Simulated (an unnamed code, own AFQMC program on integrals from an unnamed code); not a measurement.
**O₂+ (quartet): quantum Monte Carlo beside coupled cluster at distance O1–O2 = 3.003 Å, 6-31G**

How near does AFQMC come to the top of the ladder for O₂+ (quartet)?

Method: 6-31G, frozen cores; program: unnamed code, Gaussian basis, and an in-house AFQMC program on its integrals; all values are calculated.

The runs, in order: Full CI; PBE (unrestricted); r2SCAN (unrestricted); PBE0 (unrestricted); B3LYP (unrestricted); wB97M-V (unrestricted); B2PLYP (unrestricted); CCSD(T) on UHF; Full CI; Full CI (sextet); CCSDT(Q) on UHF; CCSDTQ on UHF; Free-projection AFQMC, CID trial on UHF; Free-projection AFQMC, CISD trial on UHF; CCSD(T) on ROHF; Full CI in the symmetry of the determinant; Full CI; CCSDT(Q) on ROHF; Phaseless AFQMC, CISD trial on ROHF; Free-projection AFQMC, CID trial on ROHF; Free-projection AFQMC, CISD trial on ROHF.

8 further runs of the same task are left out: 8 that didn't finish.

## Step 1: What is computed

The geometry derives from a PBE0/def2-TZVP stationary point (not a proven minimum). One bond is set to the value named and the two fragments are kept rigid.

2 atoms, charge 1, spin multiplicity 4.

Atoms are counted from 1 here; the program's logs count them from 0.

No contacts short enough for the rule that draws bonds.

As a file:

```
O     0.0000    0.0000    0.0000
O     0.0000    0.0000    3.0030
```

## Step 2: Full CI

Contents of in.yaml:

```yaml
crystal:
  periodic: [false, false, false]
  atoms:
    - {symbol: O, position_ang: [0.000000, 0.000000, 0.000000]}
    - {symbol: O, position_ang: [0.000000, 0.000000, 3.003000]}
basis:
  gaussian: {orbitals: 6-31G}
total_charge: 1
magnetization: {spin_polarized: false, initial_magnetization: 3}
correlation: {method: fci, electrons: outside_noble_gas}
```

Launch:

```sh
$ dft run in.yaml --threads 1 --pin off --events-out ev --progress --plain --max-ram 16896MiB --backend cuda --devices 0, --max-vram 18GiB
```

Log, cut to the lines that bear on the results:

```text
Functional definition: HF
  name "HF"
  cite "Fock, Z. Phys. 61, 126 (1930) doi:10.1007/BF01340294"
  parent pbe
[...]
248 factors; integrals over basis functions are off by at most 2.4e-8 eV
[...]
mean field -4054.44580304 eV, -148.9981350596 hartree, gradient 2.8e-6 eV, S^2 3.750000; 29 other end points of the search recorded, 0 dependent functions left out
[...]
determinant -4052.07051638 eV, -148.9108448848 hartree, with singles and doubles -4056.03128299 eV, -149.0564003731 hartree
determinant -4051.85596359 eV, -148.9029602152 hartree, with singles and doubles -4055.88063077 eV, -149.0508640062 hartree
determinant -4051.75174566 eV, -148.8991302772 hartree, with singles and doubles -4055.78680972 eV, -149.0474161461 hartree
determinant -4052.07051638 eV, -148.9108448848 hartree, with singles and doubles -4056.15641467 eV, -149.0609988776 hartree
determinant -4051.85596359 eV, -148.9029602152 hartree, with singles and doubles -4056.03043755 eV, -149.0563693036 hartree
determinant -4051.75174566 eV, -148.8991302772 hartree, with singles and doubles -4055.94653980 eV, -149.0532861182 hartree
unrestricted determinant -4056.79084932 eV, -149.0843139210 hartree, S^2 4.7553
2 core orbitals not correlated: weight in the atoms' cores, before any rotation towards them, 1.000 or more for the frozen orbitals, at most 0.000 for the correlated occupied ones
reference -4052.07051638 eV, -148.9108448848 hartree; 7, 4 occupied and 9, 12 virtual orbitals, 248 factors
state -4060.59402788 eV, -149.2240781549 hartree
Total energy: -4060.59402788 eV, -149.2240781549 hartree
```

It took 42 s on 1 × NVIDIA H100 80GB HBM3 with 1 thread of AMD EPYC 7R13 (Zen 3), shared host.

From the report: 2,601,808 determinants, symmetry Ag.

## Step 3: PBE (unrestricted)

Contents of in.yaml:

```yaml
crystal:
  periodic: [false, false, false]
  atoms:
    - {symbol: O, position_ang: [0.000000, 0.000000, 0.000000]}
    - {symbol: O, position_ang: [0.000000, 0.000000, 3.003000]}
basis:
  gaussian: {orbitals: 6-31G}
total_charge: 1
magnetization: {spin_polarized: true, initial_magnetization: 3}
hamiltonian: {xc: {name: PBE}}
output: {orbitals: {seedname: orbitals}}
```

Launch:

```sh
$ dft run in.yaml --threads 1 --pin off --events-out ev --progress --plain --max-ram 5632MiB --backend cpu
```

Log, cut to the lines that bear on the results:

```text
Functional definition: PBE
  name "PBE"
  cite "Perdew, Burke & Ernzerhof, Phys. Rev. Lett. 77, 3865 (1996) doi:10.1103/PhysRevLett.77.3865"
  parent pbe
[...]
153 factors; integrals over basis functions are off by at most 1.0e-4 eV
[...]
mean field -4067.79113106 eV, -149.4885668185 hartree, gradient 1.0e-6 eV, S^2 4.752116; 14 other end points of the search recorded, 0 dependent functions left out
reference -4067.79114467 eV, -149.4885673189 hartree; 9, 6 occupied and 9, 12 virtual orbitals, 153 factors
Total energy: -4067.79114467 eV, -149.4885673189 hartree
```

It took 2.5 s on 1 thread of AMD EPYC 7R13 (Zen 3), shared host.

From the report: ⟨S²⟩ of the determinant 4.752 (pure quartet: 3.75). The determinant is far from a pure spin state, so its energy mixes those of several spin states (harmless only where they are near-degenerate, as at dissociation).

## Step 4: r2SCAN (unrestricted)

Edit in.yaml of step 3 so:

```diff
@@ -9,3 +9,2 @@
 magnetization: {spin_polarized: true, initial_magnetization: 3}
-hamiltonian: {xc: {name: PBE}}
-output: {orbitals: {seedname: orbitals}}
+hamiltonian: {xc: {name: r2SCAN}}
```

Same command.

Log, cut to the lines that bear on the results:

```text
Functional definition: r2SCAN
  name "r2SCAN"
  cite "Furness, Kaplan, Ning, Perdew & Sun, J. Phys. Chem. Lett. 11, 8208 (2020) doi:10.1021/acs.jpclett.0c02405"
  cite "Furness, Kaplan, Ning, Perdew & Sun, J. Phys. Chem. Lett. 11, 9248 (2020) doi:10.1021/acs.jpclett.0c03077"
  parent r2scan
[...]
153 factors; integrals over basis functions are off by at most 1.0e-4 eV
[...]
mean field -4070.23344990 eV, -149.5783203806 hartree, gradient 9.9e-7 eV, S^2 4.755391; 14 other end points of the search recorded, 0 dependent functions left out
reference -4070.23345226 eV, -149.5783204671 hartree; 9, 6 occupied and 9, 12 virtual orbitals, 153 factors
Total energy: -4070.23345226 eV, -149.5783204671 hartree
```

It took 6 s on 1 thread of AMD EPYC 7R13 (Zen 3), shared host.

From the report: ⟨S²⟩ of the determinant 4.755 (pure quartet: 3.75). The determinant is far from a pure spin state, so its energy mixes those of several spin states (harmless only where they are near-degenerate, as at dissociation).

## Step 5: PBE0 (unrestricted)

Edit in.yaml of step 4 so:

```diff
@@ -9,2 +9,3 @@
 magnetization: {spin_polarized: true, initial_magnetization: 3}
-hamiltonian: {xc: {name: r2SCAN}}
+hamiltonian: {xc: {name: PBE0}}
+output: {orbitals: {seedname: orbitals}}
```

Same command.

Log, cut to the lines that bear on the results:

```text
Functional definition: PBE0
  name "PBE0"
  cite "Adamo & Barone, J. Chem. Phys. 110, 6158 (1999) doi:10.1063/1.478522"
  cite "Perdew, Burke & Ernzerhof, Phys. Rev. Lett. 77, 3865 (1996) doi:10.1103/PhysRevLett.77.3865"
  parent pbe
[...]
153 factors; integrals over basis functions are off by at most 1.0e-4 eV
[...]
mean field -4067.67029925 eV, -149.4841263315 hartree, gradient 1.6e-6 eV, S^2 4.755527; 12 other end points of the search recorded, 0 dependent functions left out
reference -4067.67030937 eV, -149.4841267036 hartree; 9, 6 occupied and 9, 12 virtual orbitals, 153 factors
Total energy: -4067.67030937 eV, -149.4841267036 hartree
```

Wall time 1.4 s (1 thread of AMD EPYC 7R13 (Zen 3), shared host).

From the report: ⟨S²⟩ of the determinant 4.756 (pure quartet: 3.75). The determinant is far from a pure spin state, so its energy mixes those of several spin states (harmless only where they are near-degenerate, as at dissociation).

## Step 6: B3LYP (unrestricted)

Edit in.yaml of step 5 so:

```diff
@@ -9,3 +9,2 @@
 magnetization: {spin_polarized: true, initial_magnetization: 3}
-hamiltonian: {xc: {name: PBE0}}
-output: {orbitals: {seedname: orbitals}}
+hamiltonian: {xc: {name: B3LYP}}
```

The command is unchanged.

Log, cut to the lines that bear on the results:

```text
Functional definition: B3LYP
  name "B3LYP"
  cite "Stephens, Devlin, Chabalowski & Frisch, J. Phys. Chem. 98, 11623 (1994) doi:10.1021/j100096a001"
  cite "Becke, Phys. Rev. A 38, 3098 (1988) doi:10.1103/PhysRevA.38.3098"
  cite "Lee, Yang & Parr, Phys. Rev. B 37, 785 (1988) doi:10.1103/PhysRevB.37.785"
  cite "Vosko, Wilk & Nusair, Can. J. Phys. 58, 1200 (1980) doi:10.1139/p80-159"
[...]
153 factors; integrals over basis functions are off by at most 1.0e-4 eV
[...]
mean field -4071.83209285 eV, -149.6370694253 hartree, gradient 2.1e-6 eV, S^2 4.755254; 12 other end points of the search recorded, 0 dependent functions left out
reference -4071.83221883 eV, -149.6370740549 hartree; 9, 6 occupied and 9, 12 virtual orbitals, 153 factors
Total energy: -4071.83221883 eV, -149.6370740549 hartree
```

Wall time 1.3 s (1 thread of AMD EPYC 7R13 (Zen 3), shared host).

From the report: ⟨S²⟩ of the determinant 4.755 (pure quartet: 3.75). The determinant is far from a pure spin state, so its energy mixes those of several spin states (harmless only where they are near-degenerate, as at dissociation).

## Step 7: wB97M-V (unrestricted)

Edit in.yaml of step 6 so:

```diff
@@ -9,2 +9,3 @@
 magnetization: {spin_polarized: true, initial_magnetization: 3}
-hamiltonian: {xc: {name: B3LYP}}
+hamiltonian: {xc: {name: wB97M-V}}
+output: {orbitals: {seedname: orbitals}}
```

The command is unchanged.

Log, cut to the lines that bear on the results:

```text
Functional definition: wB97M-V
  name "wB97M-V"
  cite "Mardirossian & Head-Gordon, J. Chem. Phys. 144, 214110 (2016) doi:10.1063/1.4952647"
  cite "Becke, J. Chem. Phys. 107, 8554 (1997) doi:10.1063/1.475007"
  cite "Vydrov & Van Voorhis, J. Chem. Phys. 133, 244103 (2010) doi:10.1063/1.3521275"
  # Of w^i u^j: cxij and so on, Table III.
[...]
  gx(w, u) = 1 - cx + cx01*u + cx10*w
  gss(w, u) = css00 + css04*u^4 + css10*w + css20*w^2 + css43*w^4*u^3
  gos(w, u) = cos00 + cos10*w + (cos20 + cos21*u)*w^2 + (cos60 + cos61*u)*w^6
[...]
      + integral(e_c_pw_mod_opposite_spin*gos(b97_w_opposite, b97_u_opposite)) + vv10(b, c)
153 factors; integrals over basis functions are off by at most 1.0e-4 eV
78 factors; integrals over basis functions are off by at most 2.0e-6 eV
[...]
mean field -4070.34259107 eV, -149.5823312445 hartree, gradient 8.0e-7 eV, S^2 4.756632; 10 other end points of the search recorded, 0 dependent functions left out
reference -4070.34260209 eV, -149.5823316495 hartree; 9, 6 occupied and 9, 12 virtual orbitals, 153 factors
Total energy: -4070.34260209 eV, -149.5823316495 hartree
```

It took 4 s on 1 thread of AMD EPYC 7R13 (Zen 3), shared host.

From the report: ⟨S²⟩ of the determinant 4.757 (pure quartet: 3.75). The determinant is far from a pure spin state, so its energy mixes those of several spin states (harmless only where they are near-degenerate, as at dissociation).

## Step 8: B2PLYP (unrestricted)

Edit in.yaml of step 7 so:

```diff
@@ -9,3 +9,3 @@
 magnetization: {spin_polarized: true, initial_magnetization: 3}
-hamiltonian: {xc: {name: wB97M-V}}
-output: {orbitals: {seedname: orbitals}}
+hamiltonian: {xc: {name: B2PLYP}}
+correlation: {electrons: outside_noble_gas}
```

Same command.

Log, cut to the lines that bear on the results:

```text
Functional definition: B2PLYP
  name "B2PLYP"
  cite "Grimme, J. Chem. Phys. 124, 034108 (2006) doi:10.1063/1.2148954"
  cite "Becke, Phys. Rev. A 38, 3098 (1988) doi:10.1103/PhysRevA.38.3098"
  cite "Lee, Yang & Parr, Phys. Rev. B 37, 785 (1988) doi:10.1103/PhysRevB.37.785"
[...]
153 factors; integrals over basis functions are off by at most 1.0e-4 eV
[...]
mean field -4066.67718505 eV, -149.4476300577 hartree, gradient 2.6e-6 eV, S^2 4.761030; 15 other end points of the search recorded, 0 dependent functions left out
2 core orbitals not correlated: weight in the atoms' cores, before any rotation towards them, 1.000 or more for the frozen orbitals, at most 0.000 for the correlated occupied ones
reference -4066.67726453 eV, -149.4476329786 hartree; 7, 4 occupied and 9, 12 virtual orbitals, 153 factors
second order -3.34869548 eV of doubles, -0.00000000 eV of singles
Total energy: -4067.58141231 eV, -149.4808597966 hartree
```

It took 1.5 s on 1 thread of AMD EPYC 7R13 (Zen 3), shared host.

From the report: ⟨S²⟩ of the determinant 4.761 (pure quartet: 3.75). The determinant is far from a pure spin state, so its energy mixes those of several spin states (harmless only where they are near-degenerate, as at dissociation).

## Step 9: CCSD(T) on UHF

Edit in.yaml of step 8 so:

```diff
@@ -9,3 +9,2 @@
 magnetization: {spin_polarized: true, initial_magnetization: 3}
-hamiltonian: {xc: {name: B2PLYP}}
-correlation: {electrons: outside_noble_gas}
+correlation: {method: ccsd_t, electrons: outside_noble_gas, hamiltonian_folder: ham}
```

Launch:

```sh
$ dft run in.yaml --threads 1 --pin off --events-out ev --progress --plain --max-ram 16896MiB --backend cuda --devices 0, --max-vram 18GiB
```

Log, cut to the lines that bear on the results:

```text
Functional definition: HF
  name "HF"
  cite "Fock, Z. Phys. 61, 126 (1930) doi:10.1007/BF01340294"
  parent pbe
[...]
153 factors; integrals over basis functions are off by at most 1.0e-4 eV
[...]
mean field -4056.79082329 eV, -149.0843129645 hartree, gradient 4.2e-6 eV, S^2 4.755269; 34 other end points of the search recorded, 0 dependent functions left out
determinant -4056.79082329 eV, -149.0843129645 hartree, with singles and doubles -4059.68750062 eV, -149.1907638927 hartree
determinant -4056.60314932 eV, -149.0774160732 hartree, with singles and doubles -4059.34143699 eV, -149.1780462888 hartree
determinant -4056.58359705 eV, -149.0766975405 hartree, with singles and doubles -4059.60686913 eV, -149.1878007400 hartree
determinant -4055.42145240 eV, -149.0339895124 hartree, with singles and doubles -4057.04542179 eV, -149.0936692866 hartree
[...]
determinant -4056.60314932 eV, -149.0774160732 hartree, with singles and doubles -4059.78277865 eV, -149.1942652958 hartree
determinant -4056.58359705 eV, -149.0766975405 hartree, with singles and doubles -4059.76708702 eV, -149.1936886389 hartree
determinant -4054.77727125 eV, -149.0103162915 hartree, with singles and doubles -4059.65789799 eV, -149.1896760161 hartree
2 core orbitals not correlated: weight in the atoms' cores, before any rotation towards them, 1.000 or more for the frozen orbitals, at most 0.000 for the correlated occupied ones
reference -4056.79082329 eV, -149.0843129645 hartree; 7, 4 occupied and 9, 12 virtual orbitals, 153 factors
second order -2.04896835 eV of doubles, -0.00000000 eV of singles
cycle   1  -3.31531220 eV  change   -2.3e-6 eV  update   5.1e-6
[...]
cycle   7  -3.31532300 eV  change   -1.4e-6 eV  update   1.4e-6
perturbative correction -0.36956471 eV, -0.0135812527 hartree
WARN: the results are in doubt because among natural orbitals the method converges to other amplitudes
Total energy: -4060.47571101 eV, -149.2197300903 hartree
In doubt: among natural orbitals the method converges to other amplitudes
```

Wall time 35 s (1 × NVIDIA H100 80GB HBM3 with 1 thread of AMD EPYC 7R13 (Zen 3), shared host).

From the report: ⟨S²⟩ of the determinant 4.755 (pure quartet: 3.75); correlation -3.6849 eV; T1 0.060; largest double amplitude 0.69. The determinant is far from a pure spin state, so its energy mixes those of several spin states (harmless only where they are near-degenerate, as at dissociation). Mind the lines of doubt at the end of the log.

This run also writes the integrals to the folder ham.

## Step 10: Full CI

Contents of in.yaml:

```yaml
hamiltonian:
  integrals:
    folder: ../ham
correlation: {method: fci}
```

Same command.

Log:

```text
Functional definition: HF
  name "HF"
  cite "Fock, Z. Phys. 61, 126 (1930) doi:10.1007/BF01340294"
  parent pbe
  exchange = exact_x
  correlation = 0
reference -4056.79082329 eV, -149.0843129645 hartree; 7, 4 occupied and 9, 12 virtual orbitals, 153 factors
state -4060.72130673 eV, -149.2287555665 hartree
Total energy: -4060.72130673 eV, -149.2287555665 hartree
```

Run time: 23 s. Hardware: 1 × NVIDIA H100 80GB HBM3 with 1 thread of AMD EPYC 7R13 (Zen 3), shared host.

From the report: 20,820,800 determinants.

## Step 11: Full CI (sextet)

Contents of in.yaml:

```yaml
crystal:
  periodic: [false, false, false]
  atoms:
    - {symbol: O, position_ang: [0.000000, 0.000000, 0.000000]}
    - {symbol: O, position_ang: [0.000000, 0.000000, 3.003000]}
basis:
  gaussian: {orbitals: 6-31G}
total_charge: 1
magnetization: {spin_polarized: false, initial_magnetization: 5}
correlation: {method: fci, electrons: outside_noble_gas}
```

Same command.

Log, cut to the lines that bear on the results:

```text
Functional definition: HF
  name "HF"
  cite "Fock, Z. Phys. 61, 126 (1930) doi:10.1007/BF01340294"
  parent pbe
[...]
248 factors; integrals over basis functions are off by at most 2.4e-8 eV
[...]
mean field -4057.80217995 eV, -149.1214796361 hartree, gradient 5.5e-6 eV, S^2 8.750000; 17 other end points of the search recorded, 0 dependent functions left out
[...]
determinant -4056.99721676 eV, -149.0918977844 hartree, with singles and doubles -4060.67569277 eV, -149.2270792844 hartree
determinant -4056.46465011 eV, -149.0723263209 hartree, with singles and doubles -4060.12057500 eV, -149.2066790828 hartree
determinant -4056.33368959 eV, -149.0675136105 hartree, with singles and doubles -4059.98295382 eV, -149.2016215974 hartree
determinant -4056.14164661 eV, -149.0604561613 hartree, with singles and doubles -4059.78159872 eV, -149.1942219341 hartree
2 core orbitals not correlated: weight in the atoms' cores, before any rotation towards them, 1.000 or more for the frozen orbitals, at most 0.000 for the correlated occupied ones
reference -4056.99721676 eV, -149.0918977844 hartree; 8, 3 occupied and 8, 13 virtual orbitals, 248 factors
state -4060.72162884 eV, -149.2287674040 hartree
Total energy: -4060.72162884 eV, -149.2287674040 hartree
```

Run time: 25 s. Hardware: 1 × NVIDIA H100 80GB HBM3 with 1 thread of AMD EPYC 7R13 (Zen 3), shared host.

From the report: 902,088 determinants, symmetry B1u.

## Step 12: CCSDT(Q) on UHF

Edit in.yaml of step 11 so:

```diff
@@ -8,3 +8,3 @@
 total_charge: 1
-magnetization: {spin_polarized: false, initial_magnetization: 5}
-correlation: {method: fci, electrons: outside_noble_gas}
+magnetization: {spin_polarized: true, initial_magnetization: 3}
+correlation: {method: ccsdt_q, electrons: outside_noble_gas}
```

Launched as before.

Log, cut to the lines that bear on the results:

```text
Functional definition: HF
  name "HF"
  cite "Fock, Z. Phys. 61, 126 (1930) doi:10.1007/BF01340294"
  parent pbe
[...]
248 factors; integrals over basis functions are off by at most 2.4e-8 eV
[...]
mean field -4056.79084933 eV, -149.0843139211 hartree, gradient 2.7e-6 eV, S^2 4.755269; 35 other end points of the search recorded, 0 dependent functions left out
determinant -4056.79084933 eV, -149.0843139211 hartree, with singles and doubles -4059.68758752 eV, -149.1907670862 hartree
determinant -4056.60317657 eV, -149.0774170746 hartree, with singles and doubles -4059.34152363 eV, -149.1780494730 hartree
determinant -4056.58362306 eV, -149.0766984962 hartree, with singles and doubles -4059.60701341 eV, -149.1878060424 hartree
determinant -4055.42147711 eV, -149.0339904204 hartree, with singles and doubles -4057.04560649 eV, -149.0936760743 hartree
[...]
determinant -4056.60317657 eV, -149.0774170746 hartree, with singles and doubles -4059.78285282 eV, -149.1942680216 hartree
determinant -4056.58362306 eV, -149.0766984962 hartree, with singles and doubles -4059.76717206 eV, -149.1936917641 hartree
determinant -4054.77729626 eV, -149.0103172108 hartree, with singles and doubles -4059.65797527 eV, -149.1896788563 hartree
2 core orbitals not correlated: weight in the atoms' cores, before any rotation towards them, 1.000 or more for the frozen orbitals, at most 0.000 for the correlated occupied ones
reference -4056.79084933 eV, -149.0843139211 hartree; 7, 4 occupied and 9, 12 virtual orbitals, 248 factors
second order -2.04902667 eV of doubles, -0.00000000 eV of singles
cycle   1  -2.35315595 eV  change   -3.0e-1 eV  update   4.8e-2
[...]
cycle  84  -3.99610591 eV  change   -1.0e-7 eV  update   5.1e-7
perturbative correction -0.26733053 eV, -0.0098242157 hartree
WARN: the results are in doubt because among natural orbitals the method converges to other amplitudes
Total energy: -4061.05428576 eV, -149.2409923203 hartree
In doubt: among natural orbitals the method converges to other amplitudes
```

Wall time 46 s (1 × NVIDIA H100 80GB HBM3 with 1 thread of AMD EPYC 7R13 (Zen 3), shared host).

From the report: ⟨S²⟩ of the determinant 4.755 (pure quartet: 3.75); correlation -4.2634 eV; T1 0.191; largest double amplitude 1.56. The determinant is far from a pure spin state, so its energy mixes those of several spin states (harmless only where they are near-degenerate, as at dissociation). The program marks this result as in doubt; its last lines say why.

(Part 1 of 2 ends here.)
